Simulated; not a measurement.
# SiHCl (triplet): PBE, r2SCAN, PBE0, B3LYP, wB97M-V, B2PLYP over vertical spin and charge gaps, cc-pVTZ, part 2 of 3

Gaussian basis; cc-pVTZ, all electrons in the functionals, frozen cores in the correlation of double hybrids and RPA.

## 17. B3LYP, charge 0, triplet

Contents of in.yaml:

```yaml
crystal:
  periodic: [false, false, false]
  atoms:
    - {symbol: Si, position_ang: [0.000000, -0.097122, 1.110575]}
    - {symbol: Cl, position_ang: [0.000000, 0.042769, -0.932187]}
    - {symbol: H, position_ang: [0.000000, 1.201899, 1.843159]}
basis:
  gaussian: {orbitals: cc-pVTZ}
magnetization: {spin_polarized: true, initial_magnetization: 2}
hamiltonian: {xc: {name: B3LYP}}
```

Run with:

```bash
> dft run in.yaml --threads 1 --pin off --events-out ev --progress --plain --max-ram 2816MiB --backend cpu
```

The program printed, cut to the lines that bear on the results:

```text
Functional definition: B3LYP
  name "B3LYP"
  cite "Stephens, Devlin, Chabalowski & Frisch, J. Phys. Chem. 98, 11623 (1994) doi:10.1021/j100096a001"
  cite "Becke, Phys. Rev. A 38, 3098 (1988) doi:10.1103/PhysRevA.38.3098"
  cite "Lee, Yang & Parr, Phys. Rev. B 37, 785 (1988) doi:10.1103/PhysRevB.37.785"
  cite "Vosko, Wilk & Nusair, Can. J. Phys. 58, 1200 (1980) doi:10.1139/p80-159"
[...]
632 factors; their error is unknown
[...]
mean field -20416.59675754 eV, -750.2960919733 hartree, gradient 1.7e-5 eV, S^2 2.002849; 0 other end points of the search recorded, 0 dependent functions left out
reference -20416.59695561 eV, -750.2960992524 hartree; 17, 15 occupied and 65, 67 virtual orbitals, 632 factors
Total energy: -20416.59695561 eV, -750.2960992524 hartree
```

Run time: 1.4 s. Hardware: 1 thread of AMD EPYC 7R13, shared host.

From the report: ⟨S²⟩ of the determinant 2.003 (pure triplet: 2.00).

## 18. B3LYP, charge 0, singlet

Edit in.yaml of step 17 so:

```diff
@@ -8,3 +8,3 @@
   gaussian: {orbitals: cc-pVTZ}
-magnetization: {spin_polarized: true, initial_magnetization: 2}
+magnetization: {spin_polarized: true, initial_magnetization: 0}
 hamiltonian: {xc: {name: B3LYP}}
```

Same command.

The program printed, cut to the lines that bear on the results:

```text
Functional definition: B3LYP
  name "B3LYP"
  cite "Stephens, Devlin, Chabalowski & Frisch, J. Phys. Chem. 98, 11623 (1994) doi:10.1021/j100096a001"
  cite "Becke, Phys. Rev. A 38, 3098 (1988) doi:10.1103/PhysRevA.38.3098"
  cite "Lee, Yang & Parr, Phys. Rev. B 37, 785 (1988) doi:10.1103/PhysRevB.37.785"
  cite "Vosko, Wilk & Nusair, Can. J. Phys. 58, 1200 (1980) doi:10.1139/p80-159"
[...]
632 factors; their error is unknown
[...]
mean field -20417.73093980 eV, -750.3377724026 hartree, gradient 1.0e-5 eV, S^2 0.000000; 1 other end points of the search recorded, 0 dependent functions left out
reference -20417.73113297 eV, -750.3377795014 hartree; 16, 16 occupied and 66, 66 virtual orbitals, 632 factors
Total energy: -20417.73113297 eV, -750.3377795014 hartree
```

It took 2.9 s on 1 thread of AMD EPYC 7R13, shared host; peak memory 0.25 GiB.

From the report: ⟨S²⟩ of the determinant 0.000 (pure singlet: 0.00).

From charge 0, triplet: -109.4 kJ/mol.

## 19. B3LYP, charge 0, quintet

Edit in.yaml of step 18 so:

```diff
@@ -8,3 +8,3 @@
   gaussian: {orbitals: cc-pVTZ}
-magnetization: {spin_polarized: true, initial_magnetization: 0}
+magnetization: {spin_polarized: true, initial_magnetization: 4}
 hamiltonian: {xc: {name: B3LYP}}
```

Launched as before.

The program printed, cut to the lines that bear on the results:

```text
Functional definition: B3LYP
  name "B3LYP"
  cite "Stephens, Devlin, Chabalowski & Frisch, J. Phys. Chem. 98, 11623 (1994) doi:10.1021/j100096a001"
  cite "Becke, Phys. Rev. A 38, 3098 (1988) doi:10.1103/PhysRevA.38.3098"
  cite "Lee, Yang & Parr, Phys. Rev. B 37, 785 (1988) doi:10.1103/PhysRevB.37.785"
  cite "Vosko, Wilk & Nusair, Can. J. Phys. 58, 1200 (1980) doi:10.1139/p80-159"
[...]
632 factors; their error is unknown
[...]
mean field -20408.93499580 eV, -750.0145274226 hartree, gradient 6.4e-6 eV, S^2 6.004028; 3 other end points of the search recorded, 0 dependent functions left out
reference -20408.93518295 eV, -750.0145343003 hartree; 18, 14 occupied and 64, 68 virtual orbitals, 632 factors
Total energy: -20408.93518295 eV, -750.0145343003 hartree
```

It took 4 s on 1 thread of AMD EPYC 7R13, shared host; peak memory 0.25 GiB.

From the report: ⟨S²⟩ of the determinant 6.004 (pure quintet: 6.00).

From charge 0, triplet: +739.2 kJ/mol.

## 20. B3LYP, charge 1, doublet

Edit in.yaml of step 19 so:

```diff
@@ -8,3 +8,4 @@
   gaussian: {orbitals: cc-pVTZ}
-magnetization: {spin_polarized: true, initial_magnetization: 4}
+total_charge: 1
+magnetization: {spin_polarized: true, initial_magnetization: 1}
 hamiltonian: {xc: {name: B3LYP}}
```

Launched as before.

The program printed, cut to the lines that bear on the results:

```text
Functional definition: B3LYP
  name "B3LYP"
  cite "Stephens, Devlin, Chabalowski & Frisch, J. Phys. Chem. 98, 11623 (1994) doi:10.1021/j100096a001"
  cite "Becke, Phys. Rev. A 38, 3098 (1988) doi:10.1103/PhysRevA.38.3098"
  cite "Lee, Yang & Parr, Phys. Rev. B 37, 785 (1988) doi:10.1103/PhysRevB.37.785"
  cite "Vosko, Wilk & Nusair, Can. J. Phys. 58, 1200 (1980) doi:10.1139/p80-159"
[...]
632 factors; their error is unknown
[...]
mean field -20408.88741888 eV, -750.0127790031 hartree, gradient 3.9e-5 eV, S^2 0.754794; 0 other end points of the search recorded, 0 dependent functions left out
reference -20408.88761688 eV, -750.0127862796 hartree; 16, 15 occupied and 66, 67 virtual orbitals, 632 factors
Total energy: -20408.88761688 eV, -750.0127862796 hartree
```

Run time: 1.3 s. Hardware: 1 thread of AMD EPYC 7R13, shared host.

From the report: ⟨S²⟩ of the determinant 0.755 (pure doublet: 0.75).

From charge 0, triplet: +743.8 kJ/mol.

## 21. B3LYP, charge 1, quartet

Edit in.yaml of step 20 so:

```diff
@@ -9,3 +9,3 @@
 total_charge: 1
-magnetization: {spin_polarized: true, initial_magnetization: 1}
+magnetization: {spin_polarized: true, initial_magnetization: 3}
 hamiltonian: {xc: {name: B3LYP}}
```

The command is unchanged.

The program printed, cut to the lines that bear on the results:

```text
Functional definition: B3LYP
  name "B3LYP"
  cite "Stephens, Devlin, Chabalowski & Frisch, J. Phys. Chem. 98, 11623 (1994) doi:10.1021/j100096a001"
  cite "Becke, Phys. Rev. A 38, 3098 (1988) doi:10.1103/PhysRevA.38.3098"
  cite "Lee, Yang & Parr, Phys. Rev. B 37, 785 (1988) doi:10.1103/PhysRevB.37.785"
  cite "Vosko, Wilk & Nusair, Can. J. Phys. 58, 1200 (1980) doi:10.1139/p80-159"
[...]
632 factors; their error is unknown
[...]
mean field -20404.20747088 eV, -749.8407940862 hartree, gradient 4.4e-6 eV, S^2 3.754990; 3 other end points of the search recorded, 0 dependent functions left out
reference -20404.20765970 eV, -749.8408010254 hartree; 17, 14 occupied and 65, 68 virtual orbitals, 632 factors
Total energy: -20404.20765970 eV, -749.8408010254 hartree
```

It took 3.8 s on 1 thread of AMD EPYC 7R13, shared host; peak memory 0.25 GiB.

From the report: ⟨S²⟩ of the determinant 3.755 (pure quartet: 3.75).

From charge 0, triplet: +1195.4 kJ/mol.

## 22. wB97M-V, charge 0, triplet

Edit in.yaml of step 21 so:

```diff
@@ -8,4 +8,4 @@
   gaussian: {orbitals: cc-pVTZ}
-total_charge: 1
-magnetization: {spin_polarized: true, initial_magnetization: 3}
-hamiltonian: {xc: {name: B3LYP}}
+magnetization: {spin_polarized: true, initial_magnetization: 2}
+hamiltonian: {xc: {name: wB97M-V}}
+output: {orbitals: {seedname: orbitals}}
```

Same command.

The program printed, cut to the lines that bear on the results:

```text
Functional definition: wB97M-V
  name "wB97M-V"
  cite "Mardirossian & Head-Gordon, J. Chem. Phys. 144, 214110 (2016) doi:10.1063/1.4952647"
  cite "Becke, J. Chem. Phys. 107, 8554 (1997) doi:10.1063/1.475007"
  cite "Vydrov & Van Voorhis, J. Chem. Phys. 133, 244103 (2010) doi:10.1063/1.3521275"
  # Of w^i u^j: cxij and so on, Table III.
[...]
  gx(w, u) = 1 - cx + cx01*u + cx10*w
[...]
      + integral(e_c_pw_mod_opposite_spin*gos(b97_w_opposite, b97_u_opposite)) + vv10(b, c)
620 factors; their error is unknown
115 factors; integrals over basis functions are off by at most 5.5e-5 eV
[...]
mean field -20414.28706511 eV, -750.2112123419 hartree, gradient 4.8e-5 eV, S^2 2.002050; 0 other end points of the search recorded, 0 dependent functions left out
reference -20414.28709600 eV, -750.2112134774 hartree; 17, 15 occupied and 65, 67 virtual orbitals, 620 factors
Total energy: -20414.28709600 eV, -750.2112134774 hartree
```

Run time: 5.5 s. Hardware: 1 thread of AMD EPYC 7R13, shared host; peak memory 0.28 GiB.

From the report: ⟨S²⟩ of the determinant 2.002 (pure triplet: 2.00).

## 23. wB97M-V, charge 0, singlet

Edit in.yaml of step 22 so:

```diff
@@ -8,3 +8,3 @@
   gaussian: {orbitals: cc-pVTZ}
-magnetization: {spin_polarized: true, initial_magnetization: 2}
+magnetization: {spin_polarized: true, initial_magnetization: 0}
 hamiltonian: {xc: {name: wB97M-V}}
```

Same command.

The program printed, cut to the lines that bear on the results:

```text
Functional definition: wB97M-V
  name "wB97M-V"
  cite "Mardirossian & Head-Gordon, J. Chem. Phys. 144, 214110 (2016) doi:10.1063/1.4952647"
  cite "Becke, J. Chem. Phys. 107, 8554 (1997) doi:10.1063/1.475007"
  cite "Vydrov & Van Voorhis, J. Chem. Phys. 133, 244103 (2010) doi:10.1063/1.3521275"
  # Of w^i u^j: cxij and so on, Table III.
[...]
  gx(w, u) = 1 - cx + cx01*u + cx10*w
[...]
      + integral(e_c_pw_mod_opposite_spin*gos(b97_w_opposite, b97_u_opposite)) + vv10(b, c)
620 factors; their error is unknown
115 factors; integrals over basis functions are off by at most 5.5e-5 eV
[...]
mean field -20415.61368378 eV, -750.2599646789 hartree, gradient 2.4e-5 eV, S^2 0.000000; 1 other end points of the search recorded, 0 dependent functions left out
reference -20415.61371635 eV, -750.2599658757 hartree; 16, 16 occupied and 66, 66 virtual orbitals, 620 factors
Total energy: -20415.61371635 eV, -750.2599658757 hartree
```

It took 7.5 s on 1 thread of AMD EPYC 7R13, shared host; peak memory 0.28 GiB.

From the report: ⟨S²⟩ of the determinant 0.000 (pure singlet: 0.00).

From charge 0, triplet: -128.0 kJ/mol.

## 24. wB97M-V, charge 0, quintet

Edit in.yaml of step 23 so:

```diff
@@ -8,4 +8,4 @@
   gaussian: {orbitals: cc-pVTZ}
-magnetization: {spin_polarized: true, initial_magnetization: 0}
+magnetization: {spin_polarized: true, initial_magnetization: 4}
 hamiltonian: {xc: {name: wB97M-V}}
-output: {orbitals: {seedname: orbitals}}
+output: {forces: true, orbitals: {seedname: orbitals}}
```

The command is unchanged.

The program printed:

```text
Functional definition: wB97M-V
  name "wB97M-V"
  cite "Mardirossian & Head-Gordon, J. Chem. Phys. 144, 214110 (2016) doi:10.1063/1.4952647"
  cite "Becke, J. Chem. Phys. 107, 8554 (1997) doi:10.1063/1.475007"
  cite "Vydrov & Van Voorhis, J. Chem. Phys. 133, 244103 (2010) doi:10.1063/1.3521275"
  # Of w^i u^j: cxij and so on, Table III.
  parameter omega = 0.3/bohr
  parameter cx = 0.15
  parameter cx01 = 1.007
  parameter cx10 = 0.259
  parameter css00 = 0.443
  parameter css04 = -1.437
  parameter css10 = -4.535
  parameter css20 = -3.390
  parameter css43 = 4.278
  parameter cos00 = 1.000
  parameter cos10 = 1.358
  parameter cos20 = 2.924
  parameter cos21 = -8.812
  parameter cos60 = -1.390
  parameter cos61 = 9.142
  parameter b = 6.0
  parameter c = 0.01
  gx(w, u) = 1 - cx + cx01*u + cx10*w
  gss(w, u) = css00 + css04*u^4 + css10*w + css20*w^2 + css43*w^4*u^3
  gos(w, u) = cos00 + cos10*w + (cos20 + cos21*u)*w^2 + (cos60 + cos61*u)*w^6
  exchange = spin_sum(e_x_unif_sr(omega)*gx(b97_w, b97_u_x)) + cx*exact_x_sr(omega) + exact_x_lr(omega)
  correlation = spin_sum(e_c_pw_mod_same_spin*gss(b97_w, b97_u_same))
      + integral(e_c_pw_mod_opposite_spin*gos(b97_w_opposite, b97_u_opposite)) + vv10(b, c)
620 factors; their error is unknown
115 factors; integrals over basis functions are off by at most 5.5e-5 eV
mean field evaluation 1: about -20405.1029 eV, gradient 1.1e1 eV
mean field evaluation 2: about -20405.8961 eV, gradient 8.7e0 eV
mean field evaluation 4: about -20406.3459 eV, gradient 4.4e-1 eV
mean field evaluation 8: about -20406.4067 eV, gradient 1.3e-1 eV
mean field evaluation 16: about -20406.4072 eV, gradient 4.0e-3 eV
mean field evaluation 32: about -20406.2758 eV, gradient 4.0e0 eV
mean field -20406.40722675 eV, -749.9216336234 hartree, gradient 3.7e-6 eV, S^2 6.003301; 3 other end points of the search recorded, 0 dependent functions left out
the calculation of the forces begins
reference -20406.40725695 eV, -749.9216347331 hartree; 18, 14 occupied and 64, 68 virtual orbitals, 620 factors
Total energy: -20406.40725695 eV, -749.9216347331 hartree
Atom 0 at     0.000000    -0.097122     1.110575 Å, force     0.000000    -0.255801     6.760065 eV/Å
Atom 1 at     0.000000     0.042769    -0.932187 Å, force    -0.000000     0.086659    -7.530088 eV/Å
Atom 2 at     0.000000     1.201899     1.843159 Å, force    -0.000000     0.169142     0.770023 eV/Å
Dipole moment:     0.000000    -0.070595    -0.571770 e Å
```

Run time: 17 s. Hardware: 1 thread of AMD EPYC 7R13, shared host; peak memory 0.33 GiB.

From the report: ⟨S²⟩ of the determinant 6.003 (pure quintet: 6.00).

From charge 0, triplet: +760.3 kJ/mol.

## 25. wB97M-V, charge 1, doublet

Edit in.yaml of step 24 so:

```diff
@@ -8,3 +8,4 @@
   gaussian: {orbitals: cc-pVTZ}
-magnetization: {spin_polarized: true, initial_magnetization: 4}
+total_charge: 1
+magnetization: {spin_polarized: true, initial_magnetization: 1}
 hamiltonian: {xc: {name: wB97M-V}}
```

Launched as before.

The program printed:

```text
Functional definition: wB97M-V
  name "wB97M-V"
  cite "Mardirossian & Head-Gordon, J. Chem. Phys. 144, 214110 (2016) doi:10.1063/1.4952647"
  cite "Becke, J. Chem. Phys. 107, 8554 (1997) doi:10.1063/1.475007"
  cite "Vydrov & Van Voorhis, J. Chem. Phys. 133, 244103 (2010) doi:10.1063/1.3521275"
  # Of w^i u^j: cxij and so on, Table III.
  parameter omega = 0.3/bohr
  parameter cx = 0.15
  parameter cx01 = 1.007
  parameter cx10 = 0.259
  parameter css00 = 0.443
  parameter css04 = -1.437
  parameter css10 = -4.535
  parameter css20 = -3.390
  parameter css43 = 4.278
  parameter cos00 = 1.000
  parameter cos10 = 1.358
  parameter cos20 = 2.924
  parameter cos21 = -8.812
  parameter cos60 = -1.390
  parameter cos61 = 9.142
  parameter b = 6.0
  parameter c = 0.01
  gx(w, u) = 1 - cx + cx01*u + cx10*w
  gss(w, u) = css00 + css04*u^4 + css10*w + css20*w^2 + css43*w^4*u^3
  gos(w, u) = cos00 + cos10*w + (cos20 + cos21*u)*w^2 + (cos60 + cos61*u)*w^6
  exchange = spin_sum(e_x_unif_sr(omega)*gx(b97_w, b97_u_x)) + cx*exact_x_sr(omega) + exact_x_lr(omega)
  correlation = spin_sum(e_c_pw_mod_same_spin*gss(b97_w, b97_u_same))
      + integral(e_c_pw_mod_opposite_spin*gos(b97_w_opposite, b97_u_opposite)) + vv10(b, c)
620 factors; their error is unknown
115 factors; integrals over basis functions are off by at most 5.5e-5 eV
mean field evaluation 1: about -20403.5353 eV, gradient 2.3e1 eV
mean field evaluation 2: about -20403.5197 eV, gradient 2.5e1 eV
mean field evaluation 4: about -20406.6800 eV, gradient 6.5e-1 eV
mean field evaluation 8: about -20406.7422 eV, gradient 4.0e-2 eV
mean field evaluation 16: about -20406.7423 eV, gradient 1.7e-4 eV
mean field -20406.74227028 eV, -749.9339462460 hartree, gradient 2.2e-5 eV, S^2 0.753718; 0 other end points of the search recorded, 0 dependent functions left out
the calculation of the forces begins
reference -20406.74230378 eV, -749.9339474773 hartree; 16, 15 occupied and 66, 67 virtual orbitals, 620 factors
Total energy: -20406.74230378 eV, -749.9339474773 hartree
Atom 0 at     0.000000    -0.097122     1.110575 Å, force    -0.000000    -0.087949    -1.884219 eV/Å
Atom 1 at     0.000000     0.042769    -0.932187 Å, force     0.000000    -0.108185     1.797003 eV/Å
Atom 2 at     0.000000     1.201899     1.843159 Å, force    -0.000000     0.196134     0.087216 eV/Å
Dipole moment:     0.000000    -0.010306     0.894942 e Å
```

It took 5.5 s on 1 thread of AMD EPYC 7R13, shared host; peak memory 0.28 GiB.

From the report: ⟨S²⟩ of the determinant 0.754 (pure doublet: 0.75).

From charge 0, triplet: +728.0 kJ/mol.

## 26. wB97M-V, charge 1, quartet

Edit in.yaml of step 25 so:

```diff
@@ -9,3 +9,3 @@
 total_charge: 1
-magnetization: {spin_polarized: true, initial_magnetization: 1}
+magnetization: {spin_polarized: true, initial_magnetization: 3}
 hamiltonian: {xc: {name: wB97M-V}}
```

Launched as before.

The program printed:

```text
Functional definition: wB97M-V
  name "wB97M-V"
  cite "Mardirossian & Head-Gordon, J. Chem. Phys. 144, 214110 (2016) doi:10.1063/1.4952647"
  cite "Becke, J. Chem. Phys. 107, 8554 (1997) doi:10.1063/1.475007"
  cite "Vydrov & Van Voorhis, J. Chem. Phys. 133, 244103 (2010) doi:10.1063/1.3521275"
  # Of w^i u^j: cxij and so on, Table III.
  parameter omega = 0.3/bohr
  parameter cx = 0.15
  parameter cx01 = 1.007
  parameter cx10 = 0.259
  parameter css00 = 0.443
  parameter css04 = -1.437
  parameter css10 = -4.535
  parameter css20 = -3.390
  parameter css43 = 4.278
  parameter cos00 = 1.000
  parameter cos10 = 1.358
  parameter cos20 = 2.924
  parameter cos21 = -8.812
  parameter cos60 = -1.390
  parameter cos61 = 9.142
  parameter b = 6.0
  parameter c = 0.01
  gx(w, u) = 1 - cx + cx01*u + cx10*w
  gss(w, u) = css00 + css04*u^4 + css10*w + css20*w^2 + css43*w^4*u^3
  gos(w, u) = cos00 + cos10*w + (cos20 + cos21*u)*w^2 + (cos60 + cos61*u)*w^6
  exchange = spin_sum(e_x_unif_sr(omega)*gx(b97_w, b97_u_x)) + cx*exact_x_sr(omega) + exact_x_lr(omega)
  correlation = spin_sum(e_c_pw_mod_same_spin*gss(b97_w, b97_u_same))
      + integral(e_c_pw_mod_opposite_spin*gos(b97_w_opposite, b97_u_opposite)) + vv10(b, c)
620 factors; their error is unknown
115 factors; integrals over basis functions are off by at most 5.5e-5 eV
mean field evaluation 1: about -20400.6679 eV, gradient 1.2e1 eV
mean field evaluation 2: about -20401.2517 eV, gradient 9.1e0 eV
mean field evaluation 4: about -20401.7151 eV, gradient 8.8e-1 eV
mean field evaluation 8: about -20401.8323 eV, gradient 1.5e-1 eV
mean field evaluation 16: about -20401.8907 eV, gradient 2.3e-3 eV
mean field evaluation 32: about -20401.8907 eV, gradient 1.0e-2 eV
mean field evaluation 64: about -20401.8907 eV, gradient 1.1e-1 eV
mean field -20401.89144035 eV, -749.7556815340 hartree, gradient 8.9e-10 eV, S^2 3.753280; 6 other end points of the search recorded, 0 dependent functions left out
the calculation of the forces begins
reference -20401.89147189 eV, -749.7556826931 hartree; 17, 14 occupied and 65, 68 virtual orbitals, 620 factors
Total energy: -20401.89147189 eV, -749.7556826931 hartree
Atom 0 at     0.000000    -0.097122     1.110575 Å, force    -0.000000    -0.601061     3.976755 eV/Å
Atom 1 at     0.000000     0.042769    -0.932187 Å, force    -0.000000     0.476329    -3.696080 eV/Å
Atom 2 at     0.000000     1.201899     1.843159 Å, force     0.000000     0.124732    -0.280675 eV/Å
Dipole moment:    -0.020995     0.008655     0.030241 e Å
```

Wall time 73 s (1 thread of AMD EPYC 7R13, shared host); peak memory 0.34 GiB.

From the report: ⟨S²⟩ of the determinant 3.753 (pure quartet: 3.75).

From charge 0, triplet: +1196.0 kJ/mol.

## 27. B2PLYP, charge 0, triplet

Contents of in.yaml:

```yaml
crystal:
  periodic: [false, false, false]
  atoms:
    - {symbol: Si, position_ang: [0.000000, -0.097122, 1.110575]}
    - {symbol: Cl, position_ang: [0.000000, 0.042769, -0.932187]}
    - {symbol: H, position_ang: [0.000000, 1.201899, 1.843159]}
basis:
  gaussian: {orbitals: cc-pVTZ}
magnetization: {spin_polarized: true, initial_magnetization: 2}
hamiltonian: {xc: {name: B2PLYP}}
correlation: {electrons: outside_noble_gas}
```

Launched as before.

The program printed, cut to the lines that bear on the results:

```text
Functional definition: B2PLYP
  name "B2PLYP"
  cite "Grimme, J. Chem. Phys. 124, 034108 (2006) doi:10.1063/1.2148954"
  cite "Becke, Phys. Rev. A 38, 3098 (1988) doi:10.1103/PhysRevA.38.3098"
  cite "Lee, Yang & Parr, Phys. Rev. B 37, 785 (1988) doi:10.1103/PhysRevB.37.785"
[...]
485 factors; integrals over basis functions are off by at most 8.6e-4 eV
[...]
mean field -20406.37958018 eV, -749.9206176306 hartree, gradient 5.7e-6 eV, S^2 2.004811; 0 other end points of the search recorded, 0 dependent functions left out
10 core orbitals not correlated: weight in the atoms' cores, before any rotation towards them, 1.000 or more for the frozen orbitals, at most 0.000 for the correlated occupied ones
reference -20406.37970606 eV, -749.9206222568 hartree; 7, 5 occupied and 65, 67 virtual orbitals, 485 factors
second order -8.99183977 eV of doubles, -0.00000000 eV of singles
Total energy: -20408.80750280 eV, -750.0098421413 hartree
```

It took 2.3 s on 1 thread of AMD EPYC 7R13, shared host.

From the report: ⟨S²⟩ of the determinant 2.005 (pure triplet: 2.00).

## 28. B2PLYP, charge 0, singlet

Edit in.yaml of step 27 so:

```diff
@@ -8,3 +8,3 @@
   gaussian: {orbitals: cc-pVTZ}
-magnetization: {spin_polarized: true, initial_magnetization: 2}
+magnetization: {spin_polarized: true, initial_magnetization: 0}
 hamiltonian: {xc: {name: B2PLYP}}
```

Launched as before.

The program printed, cut to the lines that bear on the results:

```text
Functional definition: B2PLYP
  name "B2PLYP"
  cite "Grimme, J. Chem. Phys. 124, 034108 (2006) doi:10.1063/1.2148954"
  cite "Becke, Phys. Rev. A 38, 3098 (1988) doi:10.1103/PhysRevA.38.3098"
  cite "Lee, Yang & Parr, Phys. Rev. B 37, 785 (1988) doi:10.1103/PhysRevB.37.785"
[...]
485 factors; integrals over basis functions are off by at most 8.6e-4 eV
[...]
mean field -20407.32223281 eV, -749.9552594760 hartree, gradient 1.9e-6 eV, S^2 0.147685; 4 other end points of the search recorded, 0 dependent functions left out
10 core orbitals not correlated: weight in the atoms' cores, before any rotation towards them, 1.000 or more for the frozen orbitals, at most 0.000 for the correlated occupied ones
reference -20407.32235600 eV, -749.9552640029 hartree; 6, 6 occupied and 66, 66 virtual orbitals, 485 factors
second order -9.53645981 eV of doubles, -0.00000000 eV of singles
Total energy: -20409.89720014 eV, -750.0498877801 hartree
```

Run time: 5.5 s. Hardware: 1 thread of AMD EPYC 7R13, shared host.

From the report: ⟨S²⟩ of the determinant 0.148 (pure singlet: 0.00).

From charge 0, triplet: -105.1 kJ/mol.

[end of part 2 of 3]
